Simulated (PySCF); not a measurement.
# SiN⁻: the SCF solver's settings

The same problem is solved with other solver options, one edit a run.

The runs use PySCF 2.14.0; each script names its method and basis.

**1. The starting structure**

SiN⁻: 2 atoms, charge -1, spin multiplicity 1.

Bond lengths: Si1–N2 1.683 Å.

**2. The run that the others are compared with**

input.py

```python
from pyscf import gto, dft

mol = gto.M(
    atom='Si 0 0 0; N 0 0 1.683',
    basis='crenbl',
    ecp={'Si': 'crenbl', 'N': 'crenbl'},
    charge=-1,
    spin=0,
    verbose=4,
)
mf = dft.RKS(mol, xc='b3pw91')
mf.kernel()
mf.mulliken_pop()
mf.dip_moment()
print('orbital energies (hartree):', mf.mo_energy[..., max(0, mol.nelec[1]-3):mol.nelec[0]+3].round(4))
```

Started as:

```console
OMP_NUM_THREADS=1 python input.py
```

Its log is not repeated here.

It gives: E(SCF) = -13.754489 Eh, 10 cycles.

The bond length is a typed value, not an optimised one. The dipole of an ion depends on the origin.

**3. DIIS space 12**

Variant 1 changes DIIS space: default → 12.

input.py: that of step 2 with these lines changed.

```diff
@@ -11,2 +11,3 @@
 mf = dft.RKS(mol, xc='b3pw91')
+mf.diis_space = 12
 mf.kernel()
```

Started as:

```console
OMP_NUM_THREADS=1 python input.py
```

The program printed (excerpt; [...] marks lines left out):

```text
[lines on the frontier levels of each cycle are left out]
PySCF version 2.14.0

[INPUT] verbose = 4
[INPUT] num. atoms = 2
[INPUT] num. electrons = 10
[INPUT] charge = -1
[INPUT] spin (= nelec alpha-beta = 2S) = 0
[INPUT] symmetry False subgroup None
[INPUT] Mole.unit = angstrom
[INPUT] Symbol           X                Y                Z      unit          X                Y                Z       unit  Magmom
[INPUT]  1 Si     0.000000000000   0.000000000000   0.000000000000 AA    0.000000000000   0.000000000000   0.000000000000 Bohr   0.0
[INPUT]  2 N      0.000000000000   0.000000000000   1.683000000000 AA    0.000000000000   0.000000000000   3.180409067643 Bohr   0.0

nuclear repulsion = 6.28849923850267
number of shells = 16
number of NR pGTOs = 32
number of NR cGTOs = 32
basis = crenbl
ecp = {'Si': 'crenbl', 'N': 'crenbl'}

******** <class 'pyscf.dft.rks.RKS'> ********
method = RKS
initial guess = minao
damping factor = 0
level_shift factor = 0
DIIS = <class 'pyscf.scf.diis.CDIIS'>
diis_start_cycle = 1
diis_space = 12
diis_damp = 0
SCF conv_tol = 1e-09
SCF conv_tol_grad = None
SCF max_cycles = 50
direct_scf = True
direct_scf_tol = 1e-13
XC library pyscf.dft.libxc version 7.0.0
    S. Lehtola, C. Steigemann, M. J.T. Oliveira, and M. A.L. Marques.,  SoftwareX 7, 1–5 (2018)
XC functionals = b3pw91
    A. D. Becke.,  J. Chem. Phys. 98, 5648 (1993)
radial grids:
    Treutler-Ahlrichs [JCP 102, 346 (1995); DOI:10.1063/1.469408] (M4) radial grids

becke partition: Becke, JCP 88, 2547 (1988); DOI:10.1063/1.454033
pruning grids: <function nwchem_prune>
grids dens level: 3
symmetrized grids: False
atomic radii adjust function: <function treutler_atomic_radii_adjust>
small_rho_cutoff = 0
Set gradient conv threshold to 3.16228e-05
Initial guess from minao.
tot grids = 33088
init E= -6.20857214710161
cycle= 1 E= -13.4281281003766  delta_E= -7.22  |g|= 1.04  |ddm|=    2
cycle= 2 E= -10.5265066238926  delta_E=  2.9  |g|= 2.36  |ddm|= 16.8
cycle= 3 E= -13.6651466433062  delta_E= -3.14  |g|=  0.5  |ddm|= 16.5
cycle= 4 E= -13.7511759931206  delta_E= -0.086  |g|= 0.117  |ddm|= 0.597
cycle= 5 E= -13.7529462991685  delta_E= -0.00177  |g|= 0.073  |ddm|= 0.168
cycle= 6 E= -13.7539705378157  delta_E= -0.00102  |g|= 0.0427  |ddm|= 0.0338
cycle= 7 E= -13.7544530393864  delta_E= -0.000483  |g|= 0.0112  |ddm|= 0.0296
cycle= 8 E= -13.754489037435  delta_E= -3.6e-05  |g|= 0.000236  |ddm|= 0.0112
cycle= 9 E= -13.7544890539023  delta_E= -1.65e-08  |g|= 1.93e-05  |ddm|= 0.000414
cycle= 10 E= -13.7544890540045  delta_E= -1.02e-10  |g|= 4.49e-06  |ddm|= 3.59e-05
Extra cycle  E= -13.7544890538937  delta_E= 1.11e-10  |g|= 2.06e-05  |ddm|= 2.19e-05
converged SCF energy = -13.7544890538937
 ** Mulliken pop  **
pop of  0 Si 3s           0.00001
pop of  0 Si 4s          -0.16418
pop of  0 Si 5s           1.05554
pop of  0 Si 6s           1.01915
pop of  0 Si 3px         -0.00021
pop of  0 Si 3py         -0.00021
pop of  0 Si 3pz         -0.00041
pop of  0 Si 4px         -0.00302
pop of  0 Si 4py         -0.00302
pop of  0 Si 4pz         -0.00446
pop of  0 Si 5px          0.31483
pop of  0 Si 5py          0.31483
pop of  0 Si 5pz          0.49765
pop of  0 Si 6px          0.48507
pop of  0 Si 6py          0.48507
pop of  0 Si 6pz          0.20497
pop of  1 N 2s           -0.05784
pop of  1 N 3s            0.93353
pop of  1 N 4s            0.31400
pop of  1 N 5s            0.76156
pop of  1 N 2px           0.01580
pop of  1 N 2py           0.01580
pop of  1 N 2pz           0.02313
pop of  1 N 3px           0.18043
pop of  1 N 3py           0.18043
pop of  1 N 3pz           0.25721
pop of  1 N 4px           0.47186
pop of  1 N 4py           0.47186
pop of  1 N 4pz           0.68636
pop of  1 N 5px           0.53524
pop of  1 N 5py           0.53524
pop of  1 N 5pz           0.47378
 ** Mulliken atomic charges  **
charge of    0Si =     -0.20160
charge of    1N =     -0.79840

WARN: System has nonzero charge -1; the dipole moment is origin-dependent.
Location of origin: [0. 0. 0.]

Dipole moment(X, Y, Z, Debye):  0.00000,  0.00000, -4.83068
orbital energies (hartree): [-0.0159 -0.0159 -0.011   0.1792  0.1792  0.2695]
```

It took 1.2 s on 1 thread of Arm Neoverse V1, shared host.

Result: E(SCF) = -13.754489 Eh (no change), 10 cycles.

**4. Convergence threshold 1e-13 hartree**

Variant 2 changes convergence threshold: default → 1e-13 hartree.

input.py: that of step 2 with these lines changed.

```diff
@@ -11,2 +11,3 @@
 mf = dft.RKS(mol, xc='b3pw91')
+mf.conv_tol = 1e-13
 mf.kernel()
```

Started as:

```console
OMP_NUM_THREADS=1 python input.py
```

The program printed:

```text
PySCF version 2.14.0

[INPUT] verbose = 4
[INPUT] num. atoms = 2
[INPUT] num. electrons = 10
[INPUT] charge = -1
[INPUT] spin (= nelec alpha-beta = 2S) = 0
[INPUT] symmetry False subgroup None
[INPUT] Mole.unit = angstrom
[INPUT] Symbol           X                Y                Z      unit          X                Y                Z       unit  Magmom
[INPUT]  1 Si     0.000000000000   0.000000000000   0.000000000000 AA    0.000000000000   0.000000000000   0.000000000000 Bohr   0.0
[INPUT]  2 N      0.000000000000   0.000000000000   1.683000000000 AA    0.000000000000   0.000000000000   3.180409067643 Bohr   0.0

nuclear repulsion = 6.28849923850267
number of shells = 16
number of NR pGTOs = 32
number of NR cGTOs = 32
basis = crenbl
ecp = {'Si': 'crenbl', 'N': 'crenbl'}

******** <class 'pyscf.dft.rks.RKS'> ********
method = RKS
initial guess = minao
damping factor = 0
level_shift factor = 0
DIIS = <class 'pyscf.scf.diis.CDIIS'>
diis_start_cycle = 1
diis_space = 8
diis_damp = 0
SCF conv_tol = 1e-13
SCF conv_tol_grad = None
SCF max_cycles = 50
direct_scf = True
direct_scf_tol = 1e-13
XC library pyscf.dft.libxc version 7.0.0
    S. Lehtola, C. Steigemann, M. J.T. Oliveira, and M. A.L. Marques.,  SoftwareX 7, 1–5 (2018)
XC functionals = b3pw91
    A. D. Becke.,  J. Chem. Phys. 98, 5648 (1993)
radial grids:
    Treutler-Ahlrichs [JCP 102, 346 (1995); DOI:10.1063/1.469408] (M4) radial grids

becke partition: Becke, JCP 88, 2547 (1988); DOI:10.1063/1.454033
pruning grids: <function nwchem_prune>
grids dens level: 3
symmetrized grids: False
atomic radii adjust function: <function treutler_atomic_radii_adjust>
small_rho_cutoff = 0
Set gradient conv threshold to 3.16228e-07
Initial guess from minao.
tot grids = 33088
init E= -6.20857214710161
  HOMO = -0.282536073483974  LUMO = -0.0943262915047973  gap/eV = 5.12145
cycle= 1 E= -13.4281281003766  delta_E= -7.22  |g|= 1.04  |ddm|=    2
  HOMO = 0.238234751095349  LUMO = 0.353311982817777  gap/eV = 3.13141
cycle= 2 E= -10.5265066238926  delta_E=  2.9  |g|= 2.36  |ddm|= 16.8
  HOMO = -0.00455756522083572  LUMO = 0.181185543588636  gap/eV = 5.05433
cycle= 3 E= -13.6651466433062  delta_E= -3.14  |g|=  0.5  |ddm|= 16.5
  HOMO = -0.0321431339820109  LUMO = 0.158258092803716  gap/eV = 5.18108
cycle= 4 E= -13.7511759931206  delta_E= -0.086  |g|= 0.117  |ddm|= 0.597
  HOMO = -0.0113095910095862  LUMO = 0.180092846114578  gap/eV = 5.20833
cycle= 5 E= -13.7529462991685  delta_E= -0.00177  |g|= 0.073  |ddm|= 0.168
  HOMO = -0.0140630316284887  LUMO = 0.177175229889962  gap/eV = 5.20386
cycle= 6 E= -13.7539705378157  delta_E= -0.00102  |g|= 0.0427  |ddm|= 0.0338
  HOMO = -0.0113577341577722  LUMO = 0.179140292314937  gap/eV = 5.18372
cycle= 7 E= -13.7544530393864  delta_E= -0.000483  |g|= 0.0112  |ddm|= 0.0296
  HOMO = -0.0109554177489116  LUMO = 0.179233926286155  gap/eV = 5.17532
cycle= 8 E= -13.754489037435  delta_E= -3.6e-05  |g|= 0.000236  |ddm|= 0.0112
  HOMO = -0.0109605383329518  LUMO = 0.179226370454369  gap/eV = 5.17525
cycle= 9 E= -13.7544890539023  delta_E= -1.65e-08  |g|= 1.93e-05  |ddm|= 0.000414
  HOMO = -0.0109540727247801  LUMO = 0.179230006212895  gap/eV = 5.17517
cycle= 10 E= -13.7544890540058  delta_E= -1.03e-10  |g|= 4.06e-06  |ddm|= 3.64e-05
  HOMO = -0.0109537125901649  LUMO = 0.179230231943063  gap/eV = 5.17517
cycle= 11 E= -13.7544890540105  delta_E= -4.73e-12  |g|= 1.71e-08  |ddm|= 4.44e-06
  HOMO = -0.0109537112647806  LUMO = 0.179230232196708  gap/eV = 5.17517
cycle= 12 E= -13.7544890540105  delta_E= 2.13e-14  |g|= 1.16e-09  |ddm|= 6.18e-08
  HOMO = -0.0109537110216645  LUMO = 0.179230232272638  gap/eV = 5.17517
Extra cycle  E= -13.7544890540105  delta_E= -3.91e-14  |g|= 3.15e-09  |ddm|= 8.59e-09
converged SCF energy = -13.7544890540105
 ** Mulliken pop  **
pop of  0 Si 3s           0.00001
pop of  0 Si 4s          -0.16418
pop of  0 Si 5s           1.05554
pop of  0 Si 6s           1.01915
pop of  0 Si 3px         -0.00021
pop of  0 Si 3py         -0.00021
pop of  0 Si 3pz         -0.00041
pop of  0 Si 4px         -0.00302
pop of  0 Si 4py         -0.00302
pop of  0 Si 4pz         -0.00446
pop of  0 Si 5px          0.31483
pop of  0 Si 5py          0.31483
pop of  0 Si 5pz          0.49765
pop of  0 Si 6px          0.48506
pop of  0 Si 6py          0.48506
pop of  0 Si 6pz          0.20497
pop of  1 N 2s           -0.05784
pop of  1 N 3s            0.93353
pop of  1 N 4s            0.31401
pop of  1 N 5s            0.76155
pop of  1 N 2px           0.01580
pop of  1 N 2py           0.01580
pop of  1 N 2pz           0.02313
pop of  1 N 3px           0.18043
pop of  1 N 3py           0.18043
pop of  1 N 3pz           0.25721
pop of  1 N 4px           0.47186
pop of  1 N 4py           0.47186
pop of  1 N 4pz           0.68637
pop of  1 N 5px           0.53524
pop of  1 N 5py           0.53524
pop of  1 N 5pz           0.47378
 ** Mulliken atomic charges  **
charge of    0Si =     -0.20158
charge of    1N =     -0.79842

WARN: System has nonzero charge -1; the dipole moment is origin-dependent.
Location of origin: [0. 0. 0.]

Dipole moment(X, Y, Z, Debye): -0.00000,  0.00000, -4.83086
orbital energies (hartree): [-0.0159 -0.0159 -0.011   0.1792  0.1792  0.2695]
```

It took 1.3 s on 1 thread of Arm Neoverse V1, shared host.

This run: E(SCF) = -13.754489 Eh (no change), 12 cycles.

**5. Smearing width 0.2 hartree**

Variant 3 changes smearing width: none → 0.2 hartree.

input.py: that of step 2 with these lines changed.

```diff
@@ -1,2 +1,2 @@
-from pyscf import gto, dft
+from pyscf import gto, dft, scf
 
@@ -11,2 +11,3 @@
 mf = dft.RKS(mol, xc='b3pw91')
+mf = scf.addons.smearing_(mf, sigma=0.2, method='fermi')
 mf.kernel()
```

Started as:

```console
OMP_NUM_THREADS=1 python input.py
```

The program printed:

```text
PySCF version 2.14.0

[INPUT] verbose = 4
[INPUT] num. atoms = 2
[INPUT] num. electrons = 10
[INPUT] charge = -1
[INPUT] spin (= nelec alpha-beta = 2S) = 0
[INPUT] symmetry False subgroup None
[INPUT] Mole.unit = angstrom
[INPUT] Symbol           X                Y                Z      unit          X                Y                Z       unit  Magmom
[INPUT]  1 Si     0.000000000000   0.000000000000   0.000000000000 AA    0.000000000000   0.000000000000   0.000000000000 Bohr   0.0
[INPUT]  2 N      0.000000000000   0.000000000000   1.683000000000 AA    0.000000000000   0.000000000000   3.180409067643 Bohr   0.0

nuclear repulsion = 6.28849923850267
number of shells = 16
number of NR pGTOs = 32
number of NR cGTOs = 32
basis = crenbl
ecp = {'Si': 'crenbl', 'N': 'crenbl'}

******** <class 'pyscf.scf.smearing.SmearingRKS'> ********
method = SmearingRKS
initial guess = minao
damping factor = 0
level_shift factor = 0
DIIS = <class 'pyscf.scf.diis.CDIIS'>
diis_start_cycle = 1
diis_space = 8
diis_damp = 0
SCF conv_tol = 1e-09
SCF conv_tol_grad = None
SCF max_cycles = 50
direct_scf = True
direct_scf_tol = 1e-13
XC library pyscf.dft.libxc version 7.0.0
    S. Lehtola, C. Steigemann, M. J.T. Oliveira, and M. A.L. Marques.,  SoftwareX 7, 1–5 (2018)
XC functionals = b3pw91
    A. D. Becke.,  J. Chem. Phys. 98, 5648 (1993)
radial grids:
    Treutler-Ahlrichs [JCP 102, 346 (1995); DOI:10.1063/1.469408] (M4) radial grids

becke partition: Becke, JCP 88, 2547 (1988); DOI:10.1063/1.454033
pruning grids: <function nwchem_prune>
grids dens level: 3
symmetrized grids: False
atomic radii adjust function: <function treutler_atomic_radii_adjust>
small_rho_cutoff = 0
Set gradient conv threshold to 3.16228e-05
Initial guess from minao.
tot grids = 33088
init E= -6.20857214710161
    sigma = 0.2  Optimized mu = -0.198563746166  entropy = 12.1909979016
    Total E(T) = -12.7308083083417  Free energy = -15.1690078886559  E0 = -13.9499080984988
cycle= 1 E= -12.7308083083417  delta_E= -6.52  |g|= 0.292  |ddm|= 7.34
    sigma = 0.2  Optimized mu = 0.0270304017741  entropy = 12.6736854785
    Total E(T) = -12.6294425466875  Free energy = -15.1641796423839  E0 = -13.8968110945357
cycle= 2 E= -12.6294425466875  delta_E= 0.101  |g|= 0.176  |ddm|= 1.72
    sigma = 0.2  Optimized mu = 0.00335818191349  entropy = 12.4350510789
    Total E(T) = -12.6867994141242  Free energy = -15.1738096298946  E0 = -13.9303045220094
cycle= 3 E= -12.6867994141242  delta_E= -0.0574  |g|= 0.0851  |ddm|= 0.758
    sigma = 0.2  Optimized mu = 2.51142034182e-05  entropy = 12.5153279087
    Total E(T) = -12.6741481165017  Free energy = -15.1772136982417  E0 = -13.9256809073717
cycle= 4 E= -12.6741481165017  delta_E= 0.0127  |g|= 0.0128  |ddm|= 0.147
    sigma = 0.2  Optimized mu = 0.00227681011759  entropy = 12.5087496838
    Total E(T) = -12.6755617037176  Free energy = -15.1773116404782  E0 = -13.9264366720979
cycle= 5 E= -12.6755617037176  delta_E= -0.00141  |g|= 0.0031  |ddm|= 0.0371
    sigma = 0.2  Optimized mu = 0.00242508293848  entropy = 12.5115484859
    Total E(T) = -12.6750067368645  Free energy = -15.1773164340504  E0 = -13.9261615854574
cycle= 6 E= -12.6750067368645  delta_E= 0.000555  |g|= 3.71e-05  |ddm|= 0.00751
    sigma = 0.2  Optimized mu = 0.00242450124618  entropy = 12.5115684738
    Total E(T) = -12.6750027397288  Free energy = -15.1773164344891  E0 = -13.926159587109
cycle= 7 E= -12.6750027397288  delta_E= 4e-06  |g|= 1.25e-05  |ddm|= 7.83e-05
    sigma = 0.2  Optimized mu = 0.00242322205449  entropy = 12.5115552433
    Total E(T) = -12.6750053858954  Free energy = -15.1773164345649  E0 = -13.9261609102301
cycle= 8 E= -12.6750053858954  delta_E= -2.65e-06  |g|= 5.69e-07  |ddm|= 4.13e-05
    sigma = 0.2  Optimized mu = 0.00242325949905  entropy = 12.5115559264
    Total E(T) = -12.6750052492864  Free energy = -15.1773164345651  E0 = -13.9261608419257
cycle= 9 E= -12.6750052492864  delta_E= 1.37e-07  |g|= 1.19e-07  |ddm|= 2.34e-06
    sigma = 0.2  Optimized mu = 0.00242325574041  entropy = 12.5115559022
    Total E(T) = -12.6750052541231  Free energy = -15.1773164345651  E0 = -13.9261608443441
cycle= 10 E= -12.6750052541231  delta_E= -4.84e-09  |g|= 9.1e-08  |ddm|= 9.86e-08
    sigma = 0.2  Optimized mu = 0.00242325231982  entropy = 12.5115558196
    Total E(T) = -12.6750052706435  Free energy = -15.1773164345651  E0 = -13.9261608526043
cycle= 11 E= -12.6750052706435  delta_E= -1.65e-08  |g|= 1.54e-09  |ddm|= 2.39e-07
    sigma = 0.2  Optimized mu = 0.00242325255354  entropy = 12.5115558196
    Total E(T) = -12.6750052706509  Free energy = -15.1773164345651  E0 = -13.926160852608
cycle= 12 E= -12.6750052706509  delta_E= -7.45e-12  |g|= 1.14e-09  |ddm|= 3.51e-09
    sigma = 0.2  Optimized mu = 0.0024232525619  entropy = 12.5115558177
    Total E(T) = -12.6750052710266  Free energy = -15.1773164345651  E0 = -13.9261608527958
Extra cycle  E= -12.6750052710266  delta_E= -3.76e-10  |g|= 1.8e-09  |ddm|= 5.03e-09
converged SCF energy = -12.6750052710266
 ** Mulliken pop  **
pop of  0 Si 3s           0.00002
pop of  0 Si 4s          -0.16036
pop of  0 Si 5s           1.03350
pop of  0 Si 6s           0.83096
pop of  0 Si 3px         -0.00031
pop of  0 Si 3py         -0.00031
pop of  0 Si 3pz         -0.00033
pop of  0 Si 4px         -0.00502
pop of  0 Si 4py         -0.00502
pop of  0 Si 4pz         -0.00448
pop of  0 Si 5px          0.41150
pop of  0 Si 5py          0.41150
pop of  0 Si 5pz          0.41193
pop of  0 Si 6px          0.59813
pop of  0 Si 6py          0.59813
pop of  0 Si 6pz          0.57271
pop of  1 N 2s           -0.05812
pop of  1 N 3s            0.89521
pop of  1 N 4s            0.41503
pop of  1 N 5s            0.52405
pop of  1 N 2px           0.01889
pop of  1 N 2py           0.01889
pop of  1 N 2pz           0.01965
pop of  1 N 3px           0.20842
pop of  1 N 3py           0.20842
pop of  1 N 3pz           0.21228
pop of  1 N 4px           0.50982
pop of  1 N 4py           0.50982
pop of  1 N 4pz           0.56946
pop of  1 N 5px           0.46380
pop of  1 N 5py           0.46380
pop of  1 N 5pz           0.32804
 ** Mulliken atomic charges  **
charge of    0Si =     -0.69255
charge of    1N =     -0.30745

WARN: System has nonzero charge -1; the dipole moment is origin-dependent.
Location of origin: [0. 0. 0.]

Dipole moment(X, Y, Z, Debye): -0.00000, -0.00000, -1.42000
orbital energies (hartree): [-0.1011 -0.1011 -0.0729  0.1061  0.1061  0.2166]
```

Run time: 1.6 s. Hardware: 1 thread of Arm Neoverse V1, shared host.

The smearing width (0.2 hartree) was meant as a poor choice, so the numbers below may not describe SiN⁻ as the base run means it. Outcome: E(SCF) = -12.675005 Eh, 12 cycles.

The energy is that at the smeared occupations, without the entropy term.

**6. All runs together**

| run | E(SCF) (hartree) | from base (eV) | cycles | gap (eV) |
| --- | --- | --- | --- | --- |
| base | -13.754489 | 0 | 10 | 5.18 |
| DIIS space 12 | -13.754489 | 0.0000 | 10 | 5.18 |
| convergence threshold 1e-13 hartree | -13.754489 | 0.0000 | 12 | 5.18 |
| smearing width 0.2 hartree (poor choice) | -12.675005 | not comparable | 12 | n/a |

Wall time on 1 thread of Arm Neoverse V1, shared host, start-up included: base 1.3 s; DIIS space 12 1.2 s; convergence threshold 1e-13 hartree 1.3 s; smearing width 0.2 hartree (poor choice) 1.6 s.

Distance from each run's final energy (log10 hartree) by cycle:

| run | cycle 1 | cycle 2 | cycle 3 | cycle 5 | cycle 8 | cycle 12 |
| --- | --- | --- | --- | --- | --- | --- |
| base | -0.5 | 0.5 | -1.0 | -2.8 | -7.8 | done |
| DIIS space 12 | -0.5 | 0.5 | -1.0 | -2.8 | -7.8 | done |
| convergence threshold 1e-13 hartree | -0.5 | 0.5 | -1.0 | -2.8 | -7.8 | < -11 |
| smearing width 0.2 hartree (poor choice) | -1.3 | -1.3 | -1.9 | -3.3 | -6.9 | -9.4 |

The SCF energy stays the same, to the digits that matter, with DIIS space 12 or convergence threshold 1e-13 hartree. Rows marked «poor choice» come from settings spoiled on purpose.
